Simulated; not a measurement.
# B₂H (quartet): one geometry, many settings at distance B1–B2 = 1.235 Å, part 2 of 2

Gaussian basis; the settings change from run to run. The steps go on from the part before.

### 5 MRCISD+Q(5,5)/def2-SVP

Contents of in.yaml:

```yaml
crystal:
  periodic: [false, false, false]
  atoms:
    - {symbol: B, position_ang: [0.000000, 0.000000, 0.018918]}
    - {symbol: B, position_ang: [0.000000, 0.000000, -1.216082]}
    - {symbol: H, position_ang: [0.000000, 0.000000, 1.197165]}
basis:
  gaussian: {orbitals: def2-SVP}
magnetization: {spin_polarized: false, initial_magnetization: 3}
correlation: {method: fic_mrcisd_q, electrons: outside_noble_gas, active_space: {window: {electrons: 5, orbitals: 5}, states: [{multiplicity: 4, weights: [0.5, 1, 0.5, 0.5]}, {multiplicity: 6, weights: [1]}]}}
scf: {lower_state_search: off}
```

On the command line:

```sh
> dft run in.yaml --threads 1 --pin off --events-out ev --progress --plain --max-ram 2393MiB
```

Log:

```text
Functional definition: HF
  name "HF"
  cite "Fock, Z. Phys. 61, 126 (1930) doi:10.1007/BF01340294"
  parent pbe
  exchange = exact_x
  correlation = 0
these checks for a lower state are left out or cut short: stability, starts, cluster_reference, orbital_swaps, neighbouring_geometries, increment
560 factors; integrals over basis functions are off by at most 2.3e-7 eV
mean field evaluation 1: about -1350.2079 eV, gradient 1.1e1 eV
mean field evaluation 2: about -1350.2131 eV, gradient 1.1e1 eV
mean field evaluation 4: about -1351.3841 eV, gradient 8.9e-1 eV
mean field evaluation 8: about -1351.3999 eV, gradient 1.9e-4 eV
mean field -1351.39992581 eV, -49.6630312616 hartree, gradient 9.9e-7 eV, S^2 3.750000; 0 other end points of the search recorded, 0 dependent functions left out
reference -1351.39992581 eV, -49.6630312616 hartree; 7, 4 occupied and 26, 29 virtual orbitals, 560 factors
state -1351.26271869 eV, -49.6579889932 hartree
state -1345.81337787 eV, -49.4577294116 hartree
state -1344.99729336 eV, -49.4277388589 hartree
state -1344.77385521 eV, -49.4195276586 hartree
contracted CI cycle   1: correlation 0.00000000 eV, 0.0000000000 hartree, residual 1.42e1 eV
contracted CI cycle   2: correlation -3.24123979 eV, -0.1191133652 hartree, residual 2.26e0 eV
contracted CI cycle   3: correlation -3.33781917 eV, -0.1226625920 hartree, residual 4.73e-1 eV
contracted CI cycle   4: correlation -3.34227810 eV, -0.1228264548 hartree, residual 1.22e-1 eV
contracted CI cycle   5: correlation -3.34257531 eV, -0.1228373771 hartree, residual 3.64e-2 eV
contracted CI cycle   6: correlation -3.34259974 eV, -0.1228382747 hartree, residual 1.10e-2 eV
contracted CI cycle   7: correlation -3.34260209 eV, -0.1228383613 hartree, residual 3.25e-3 eV
contracted CI cycle   8: correlation -3.34260230 eV, -0.1228383688 hartree, residual 9.77e-4 eV
state -1351.26271869 eV, -49.6579889932 hartree; corrected -1354.83845595 eV, -49.7893949138 hartree
contracted CI cycle   1: correlation 0.00000000 eV, 0.0000000000 hartree, residual 1.35e1 eV
contracted CI cycle   2: correlation -3.12402640 eV, -0.1148058527 hartree, residual 2.49e0 eV
contracted CI cycle   3: correlation -3.27366990 eV, -0.1203051498 hartree, residual 9.12e-1 eV
contracted CI cycle   4: correlation -3.30227503 eV, -0.1213563689 hartree, residual 5.56e-1 eV
contracted CI cycle   5: correlation -3.31762319 eV, -0.1219204036 hartree, residual 3.67e-1 eV
contracted CI cycle   6: correlation -3.32115647 eV, -0.1220502491 hartree, residual 1.37e-1 eV
contracted CI cycle   7: correlation -3.32156375 eV, -0.1220652163 hartree, residual 4.51e-2 eV
contracted CI cycle   8: correlation -3.32161103 eV, -0.1220669537 hartree, residual 1.33e-2 eV
contracted CI cycle   9: correlation -3.32161498 eV, -0.1220670991 hartree, residual 3.81e-3 eV
contracted CI cycle  10: correlation -3.32161531 eV, -0.1220671110 hartree, residual 1.24e-3 eV
contracted CI cycle  11: correlation -3.32161534 eV, -0.1220671123 hartree, residual 3.68e-4 eV
state -1345.81337787 eV, -49.4577294116 hartree; corrected -1349.46697662 eV, -49.5919966892 hartree
contracted CI cycle   1: correlation 0.00000000 eV, 0.0000000000 hartree, residual 1.43e1 eV
contracted CI cycle   2: correlation -3.70179299 eV, -0.1360383831 hartree, residual 2.85e0 eV
contracted CI cycle   3: correlation -3.92416411 eV, -0.1442103711 hartree, residual 1.18e0 eV
contracted CI cycle   4: correlation -3.97004843 eV, -0.1458965887 hartree, residual 6.17e-1 eV
contracted CI cycle   5: correlation -3.98584491 eV, -0.1464770988 hartree, residual 3.57e-1 eV
contracted CI cycle   6: correlation -3.98984348 eV, -0.1466240437 hartree, residual 1.92e-1 eV
contracted CI cycle   7: correlation -3.99092154 eV, -0.1466636616 hartree, residual 8.70e-2 eV
contracted CI cycle   8: correlation -3.99113175 eV, -0.1466713864 hartree, residual 3.10e-2 eV
contracted CI cycle   9: correlation -3.99115664 eV, -0.1466723011 hartree, residual 9.64e-3 eV
contracted CI cycle  10: correlation -3.99115927 eV, -0.1466723980 hartree, residual 3.67e-3 eV
contracted CI cycle  11: correlation -3.99115965 eV, -0.1466724117 hartree, residual 1.41e-3 eV
contracted CI cycle  12: correlation -3.99115969 eV, -0.1466724132 hartree, residual 4.30e-4 eV
contracted CI cycle  13: correlation -3.99115969 eV, -0.1466724134 hartree, residual 1.27e-4 eV
state -1344.99729336 eV, -49.4277388589 hartree; corrected -1349.57061035 eV, -49.5958051584 hartree
contracted CI cycle   1: correlation 0.00000000 eV, 0.0000000000 hartree, residual 1.34e1 eV
contracted CI cycle   2: correlation -2.84730296 eV, -0.1046364538 hartree, residual 2.33e0 eV
contracted CI cycle   3: correlation -2.94911898 eV, -0.1083781235 hartree, residual 6.41e-1 eV
contracted CI cycle   4: correlation -2.95752724 eV, -0.1086871212 hartree, residual 2.26e-1 eV
contracted CI cycle   5: correlation -2.95868640 eV, -0.1087297196 hartree, residual 7.95e-2 eV
contracted CI cycle   6: correlation -2.95884894 eV, -0.1087356930 hartree, residual 3.18e-2 eV
contracted CI cycle   7: correlation -2.95888949 eV, -0.1087371830 hartree, residual 2.09e-2 eV
contracted CI cycle   8: correlation -2.95890368 eV, -0.1087377046 hartree, residual 1.02e-2 eV
contracted CI cycle   9: correlation -2.95890576 eV, -0.1087377810 hartree, residual 2.98e-3 eV
contracted CI cycle  10: correlation -2.95890592 eV, -0.1087377869 hartree, residual 8.50e-4 eV
contracted CI cycle  11: correlation -2.95890593 eV, -0.1087377875 hartree, residual 2.55e-4 eV
state -1344.77385521 eV, -49.4195276586 hartree; corrected -1347.91939946 eV, -49.5351242776 hartree
state -1341.76011783 eV, -49.3087748526 hartree
contracted CI cycle   1: correlation 0.00000000 eV, 0.0000000000 hartree, residual 1.21e1 eV
contracted CI cycle   2: correlation -2.60743004 eV, -0.0958212868 hartree, residual 2.03e0 eV
contracted CI cycle   3: correlation -2.74356158 eV, -0.1008240283 hartree, residual 1.11e0 eV
contracted CI cycle   4: correlation -2.80347060 eV, -0.1030256441 hartree, residual 9.34e-1 eV
contracted CI cycle   5: correlation -2.83676184 eV, -0.1042490749 hartree, residual 4.81e-1 eV
contracted CI cycle   6: correlation -2.84225914 eV, -0.1044510967 hartree, residual 1.66e-1 eV
contracted CI cycle   7: correlation -2.84285834 eV, -0.1044731170 hartree, residual 4.56e-2 eV
contracted CI cycle   8: correlation -2.84290067 eV, -0.1044746725 hartree, residual 1.08e-2 eV
contracted CI cycle   9: correlation -2.84290306 eV, -0.1044747603 hartree, residual 2.84e-3 eV
contracted CI cycle  10: correlation -2.84290325 eV, -0.1044747674 hartree, residual 9.61e-4 eV
contracted CI cycle  11: correlation -2.84290327 eV, -0.1044747682 hartree, residual 3.20e-4 eV
contracted CI cycle  12: correlation -2.84290327 eV, -0.1044747683 hartree, residual 1.37e-4 eV
contracted CI cycle  13: correlation -2.84290327 eV, -0.1044747683 hartree, residual 8.93e-5 eV
contracted CI cycle  14: correlation -2.84290327 eV, -0.1044747683 hartree, residual 4.35e-5 eV
contracted CI cycle  15: correlation -2.84290327 eV, -0.1044747683 hartree, residual 1.40e-5 eV
state -1341.76011783 eV, -49.3087748526 hartree; corrected -1345.00757009 eV, -49.4281165218 hartree
Total energy: -1348.75393702 eV, -49.5657929674 hartree
Checks for a lower state left out: stability, starts, cluster_reference, orbital_swaps, neighbouring_geometries, increment
```

Wall time 1.4 s (1 thread of Arm Neoverse V1, shared host).

From the report: 8 determinants; active occupations (of the averaged states) 1.31, 1.24, 1.00, 0.97, 0.48.

### 6 CCSDT(Q) on UHF/def2-SVP

Contents of in.yaml:

```yaml
crystal:
  periodic: [false, false, false]
  atoms:
    - {symbol: B, position_ang: [0.000000, 0.000000, 0.018918]}
    - {symbol: B, position_ang: [0.000000, 0.000000, -1.216082]}
    - {symbol: H, position_ang: [0.000000, 0.000000, 1.197165]}
basis:
  gaussian: {orbitals: def2-SVP}
magnetization: {spin_polarized: true, initial_magnetization: 3}
correlation: {method: ccsdt_q, electrons: valence}
scf: {lower_state_search: off}
```

The command is unchanged.

Log:

```text
Functional definition: HF
  name "HF"
  cite "Fock, Z. Phys. 61, 126 (1930) doi:10.1007/BF01340294"
  parent pbe
  exchange = exact_x
  correlation = 0
these checks for a lower state are left out or cut short: stability, starts, cluster_reference, orbital_swaps, neighbouring_geometries, increment
560 factors; integrals over basis functions are off by at most 2.3e-7 eV
mean field evaluation 1: about -1350.3462 eV, gradient 9.4e0 eV
mean field evaluation 2: about -1350.3517 eV, gradient 9.4e0 eV
mean field evaluation 4: about -1351.3940 eV, gradient 1.2e0 eV
mean field evaluation 8: about -1351.4361 eV, gradient 3.2e-2 eV
mean field -1351.43614901 eV, -49.6643624396 hartree, gradient 9.2e-7 eV, S^2 3.754547; 0 other end points of the search recorded, 0 dependent functions left out
2 core orbitals not correlated: weight in the atoms' cores, before any rotation towards them, 1.000 or more for the frozen orbitals, at most 0.000 for the correlated occupied ones
reference -1351.43614901 eV, -49.6643624396 hartree; 5, 2 occupied and 26, 29 virtual orbitals, 560 factors
second order -2.63413182 eV of doubles, -0.00000000 eV of singles
cycle   1  -3.10413145 eV  change   -4.7e-1 eV  update   5.4e-2
cycle   2  -3.36399496 eV  change   -2.6e-1 eV  update   2.5e-2
cycle   3  -3.37832063 eV  change   -1.4e-2 eV  update   9.5e-3
cycle   4  -3.38382934 eV  change   -5.5e-3 eV  update   4.5e-3
cycle   5  -3.38389734 eV  change   -6.8e-5 eV  update   1.6e-3
cycle   6  -3.38352242 eV  change    3.7e-4 eV  update   5.5e-4
cycle   7  -3.38387579 eV  change   -3.5e-4 eV  update   2.3e-4
cycle   8  -3.38391758 eV  change   -4.2e-5 eV  update   7.9e-5
cycle   9  -3.38385192 eV  change    6.6e-5 eV  update   3.6e-5
cycle  10  -3.38384921 eV  change    2.7e-6 eV  update   1.4e-5
cycle  11  -3.38385812 eV  change   -8.9e-6 eV  update   5.8e-6
cycle  12  -3.38386197 eV  change   -3.8e-6 eV  update   2.1e-6
cycle  13  -3.38386275 eV  change   -7.9e-7 eV  update   7.1e-7
perturbative correction -0.00303569 eV, -0.0001115595 hartree
Total energy: -1354.82304745 eV, -49.7888286617 hartree
Checks for a lower state left out: stability, starts, cluster_reference, orbital_swaps, neighbouring_geometries, increment
```

Run time: 3.3 s. Hardware: 1 thread of Arm Neoverse V1, shared host.

From the report: ⟨S²⟩ of the determinant 3.755 (pure quartet: 3.75); correlation -3.3869 eV; T1 0.017; largest double amplitude 0.05.

### 7 MRCISD+Q(relaxed)(7,8)/6-31G

Contents of in.yaml:

```yaml
crystal:
  periodic: [false, false, false]
  atoms:
    - {symbol: B, position_ang: [0.000000, 0.000000, 0.018918]}
    - {symbol: B, position_ang: [0.000000, 0.000000, -1.216082]}
    - {symbol: H, position_ang: [0.000000, 0.000000, 1.197165]}
basis:
  gaussian: {orbitals: 6-31G, point_charges: [{charge: 1.00, position_ang: [2.975, -0.306, 0.975]}]}
magnetization: {spin_polarized: false, initial_magnetization: 3}
correlation: {method: fic_mrcisd_q_relaxed, electrons: all, active_space: {window: {electrons: 7, orbitals: 8}}}
```

Launched as before.

Log:

```text
Functional definition: HF
  name "HF"
  cite "Fock, Z. Phys. 61, 126 (1930) doi:10.1007/BF01340294"
  parent pbe
  exchange = exact_x
  correlation = 0
284 factors; integrals over basis functions are off by at most 1.9e-4 eV
mean field evaluation 1: about -1350.9746 eV, gradient 1.0e1 eV
mean field evaluation 2: about -1350.9920 eV, gradient 1.0e1 eV
mean field evaluation 4: about -1352.2122 eV, gradient 7.8e-1 eV
mean field evaluation 8: about -1352.2244 eV, gradient 9.4e-5 eV
mean field -1352.22440919 eV, -49.6933304672 hartree, gradient 2.4e-6 eV, S^2 3.750000; 0 other end points of the search recorded, 0 dependent functions left out
reference -1352.22440919 eV, -49.6933304672 hartree; 7, 4 occupied and 13, 16 virtual orbitals, 284 factors
state -1353.24057664 eV, -49.7306739320 hartree
contracted CI cycle   1: correlation -0.00000000 eV, -0.0000000000 hartree, residual 9.04e0 eV
contracted CI cycle   2: correlation -1.08647311 eV, -0.0399271503 hartree, residual 1.93e0 eV
contracted CI cycle   3: correlation -1.13523824 eV, -0.0417192359 hartree, residual 6.08e-1 eV
contracted CI cycle   4: correlation -1.14126054 eV, -0.0419405512 hartree, residual 1.97e-1 eV
contracted CI cycle   5: correlation -1.14190248 eV, -0.0419641420 hartree, residual 7.07e-2 eV
contracted CI cycle   6: correlation -1.14198241 eV, -0.0419670794 hartree, residual 2.49e-2 eV
contracted CI cycle   7: correlation -1.14199299 eV, -0.0419674684 hartree, residual 9.60e-3 eV
contracted CI cycle   8: correlation -1.14199456 eV, -0.0419675262 hartree, residual 3.78e-3 eV
contracted CI cycle   9: correlation -1.14199479 eV, -0.0419675346 hartree, residual 1.49e-3 eV
state -1353.24057664 eV, -49.7306739320 hartree; corrected -1354.40773126 eV, -49.7735660734 hartree
Total energy: -1354.40773126 eV, -49.7735660734 hartree
```

Wall time 4 s (1 thread of Arm Neoverse V1, shared host); peak memory 0.27 GiB.

From the report: 1,568 determinants; active occupations 1.98, 1.98, 1.00, 0.99, 0.99, 0.02, 0.02, 0.02.

### 8 All runs side by side

Where basis and cores are those of an earlier FCI/6-31G run (-1354.2627 eV), and the state is the same kind, the miss against it is given. † marks a result that the program doubts.

| level | correlated | functions | energy (eV) | from FCI (meV) | time |
| --- | --- | --- | --- | --- | --- |
| BCCD on UHF/6-31G | outside noble gas | 20 | -1354.2106 | 52.1 | 0.48 s |
| CASCI(3,4)/cc-pVDZ † |  | 33 | -1352.6417 |  | 0.51 s |
| BCCD(T) on UHF/6-31G | all | 20 | -1354.3160 |  | 0.39 s |
| MRCISD+Q(5,5)/def2-SVP (mean of several states) | outside noble gas | 33 | -1348.7539 |  | 1.4 s |
| CCSDT(Q) on UHF/def2-SVP | valence | 33 | -1354.8230 |  | 3.3 s |
| MRCISD+Q(relaxed)(7,8)/6-31G (beside a point charge) | all | 20 | -1354.4077 |  | 4 s |

### 9 Outcome

The summary covers parts 1 to 2.

| quantity | value |
| --- | --- |
| runs | 6 |
| quickest | BCCD(T) on UHF/6-31G, 0.39 s |
| slowest | MRCISD+Q(relaxed)(7,8)/6-31G (beside a point charge), 4 s |

In words: Total energies in different bases, with other cores or another treatment of relativity can't be set against each other. MRCISD+Q(relaxed)(7,8)/6-31G (beside a point charge) took 10 times as long as BCCD(T) on UHF/6-31G; the jobs differ in more than the method.
